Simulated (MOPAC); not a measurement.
Input for MOPAC: PM3 on CH4O (SMILES CO), a point of a bond scan (R = 1.155 Å).

```
PM3 1SCF PRECISE CHARGE=0 THREADS=1
CH4O

C     -0.62975669 1     0.15473928 1     0.15036511 1
O      0.67883928 1    -0.24765555 1    -0.22921204 1
H     -0.79856416 1     0.05001788 1     1.22795987 1
H     -1.32460837 1    -0.50222009 1    -0.37088788 1
H     -0.84623247 1     1.18809559 1    -0.14286853 1
H      1.44490922 1     0.42982951 1     0.30660512 1
```

Program output:

```
*******************************************************************************
 **                                                                           **
 **                              MOPAC v23.2.5                                **
 **                                                                           **
 *******************************************************************************
 ** MOPAC's Digital Object Identifier: https://doi.org/10.5281/zenodo.6511958 **
 **                                                                           **
 ** Please cite the open-source release paper for use of this MOPAC version:  **
 ** J. E. Moussa and J. J. P. Stewart (2026)                                  **
 ** MOPAC: An open-source semiempirical molecular orbital program             **
 ** J. Open Source Softw., 11(119), 8025, https://doi.org/10.21105/joss.08025 **
 *******************************************************************************

                              PM3 CALCULATION RESULTS

 *******************************************************************************
 *  PM3        - The PM3 Hamiltonian to be used
 *
 *
 *
 *                 CHARGE ON SYSTEM = 0
 *
 *
 *
 *  PRECISE    - TIGHTER CRITERIA TO BE USED
 *  1SCF       - DO 1 SCF AND THEN STOP
 *  THREADS=1  - MULTI-THREADING NOT USED
 *  T=         - A TIME OF 172800.0 SECONDS REQUESTED
 *  DUMP=N     - RESTART FILE WRITTEN EVERY 7200.0 SECONDS REQUESTED
 *******************************************************************************
PM3 1SCF PRECISE CHARGE=0 THREADS=1
 CH4O

   ATOM   CHEMICAL          X               Y               Z
  NUMBER   SYMBOL      (ANGSTROMS)     (ANGSTROMS)     (ANGSTROMS)

     1       C         -0.62975669  *   0.15473928  *   0.15036511  *
     2       O          0.67883928  *  -0.24765555  *  -0.22921204  *
     3       H         -0.79856416  *   0.05001788  *   1.22795987  *
     4       H         -1.32460837  *  -0.50222009  *  -0.37088788  *
     5       H         -0.84623247  *   1.18809559  *  -0.14286853  *
     6       H          1.44490922  *   0.42982951  *   0.30660512  *



          CARTESIAN COORDINATES

    NO.       ATOM           X           Y           Z

     1         C         -0.6298      0.1547      0.1504
     2         O          0.6788     -0.2477     -0.2292
     3         H         -0.7986      0.0500      1.2280
     4         H         -1.3246     -0.5022     -0.3709
     5         H         -0.8462      1.1881     -0.1429
     6         H          1.4449      0.4298      0.3066

  H: (PM3): J. J. P. STEWART, J. COMP. CHEM. 10, 209 (1989).
  C: (PM3): J. J. P. STEWART, J. COMP. CHEM. 10, 209 (1989).
  O: (PM3): J. J. P. STEWART, J. COMP. CHEM. 10, 209 (1989).

           Empirical Formula: C H4 O  =     6 atoms



      MOLECULAR POINT GROUP   :   Cs


      RHF CALCULATION, NO. OF DOUBLY OCCUPIED LEVELS = 7


 -------------------------------------------------------------------------------
 PM3 1SCF PRECISE CHARGE=0 THREADS=1
 CH4O



     1SCF WAS SPECIFIED, SO BFGS WAS NOT USED
     SCF FIELD WAS ACHIEVED


                              PM3 CALCULATION
                                                       MOPAC v23.2.5 Linux




          FINAL HEAT OF FORMATION =        -33.76294 KCAL/MOL =    -141.26414 KJ/MOL


          COSMO AREA              =         67.77 SQUARE ANGSTROMS
          COSMO VOLUME            =         48.54 CUBIC ANGSTROMS

          IONIZATION POTENTIAL    =         11.127119 EV
          HOMO LUMO ENERGIES (EV) =        -11.127  2.553
          NO. OF FILLED LEVELS    =          7
          MOLECULAR WEIGHT        =         32.0420         POINT GROUP:  Cs

          MOLECULAR DIMENSIONS (Angstroms)

            Atom       Atom       Distance
            H     6    H     4     2.99966
            O     2    H     5     1.87256
            H     3    H     5     1.56754


          SCF CALCULATIONS        =          1





   ATOM   CHEMICAL          X               Y               Z
  NUMBER   SYMBOL      (ANGSTROMS)     (ANGSTROMS)     (ANGSTROMS)

     1       C         -0.62975669  *   0.15473928  *   0.15036511  *
     2       O          0.67883928  *  -0.24765555  *  -0.22921204  *
     3       H         -0.79856416  *   0.05001788  *   1.22795987  *
     4       H         -1.32460837  *  -0.50222009  *  -0.37088788  *
     5       H         -0.84623247  *   1.18809559  *  -0.14286853  *
     6       H          1.44490922  *   0.42982951  *   0.30660512  *

                             CARTESIAN COORDINATES

   1    C       -0.629756690     0.154739280     0.150365110
   2    O        0.678839280    -0.247655550    -0.229212040
   3    H       -0.798564160     0.050017880     1.227959870
   4    H       -1.324608370    -0.502220090    -0.370887880
   5    H       -0.846232470     1.188095590    -0.142868530
   6    H        1.444909220     0.429829510     0.306605120


           Empirical Formula: C H4 O  =     6 atoms



      MOLECULAR POINT GROUP   :   Cs


                  EIGENVALUES
 -36.39746 -26.20837 -17.24109 -15.34719 -15.31847 -12.33638 -11.12712   2.55279
   3.64343   4.26152   4.36982   5.17047


              NET ATOMIC CHARGES AND DIPOLE CONTRIBUTIONS

  ATOM NO.   TYPE          CHARGE      No. of ELECS.   s-Pop       p-Pop
    1          C           0.072260        3.9277     1.12521     2.80253
    2          O          -0.312144        6.3121     1.85746     4.45468
    3          H           0.008960        0.9910     0.99104
    4          H           0.040383        0.9596     0.95962
    5          H           0.008960        0.9910     0.99104
    6          H           0.181582        0.8184     0.81842
 DIPOLE           X         Y         Z       TOTAL
 POINT-CHG.    -0.304     0.756     0.638     1.035
 HYBRID         0.022     0.414     0.343     0.538
 SUM           -0.282     1.170     0.981     1.553


          ATOMIC ORBITAL ELECTRON POPULATIONS

     Atom    s        px        py        pz
    1  C   1.12521   0.86135   0.97250   0.96868
    2  O   1.85746   1.15604   1.58794   1.71070
    3  H   0.99104
    4  H   0.95962
    5  H   0.99104
    6  H   0.81842

 **********************
 *                    *
 * JOB ENDED NORMALLY *
 *                    *
 **********************




 == MOPAC DONE ==
```

The run finished.

Cost: very roughly 0.020 core-seconds.
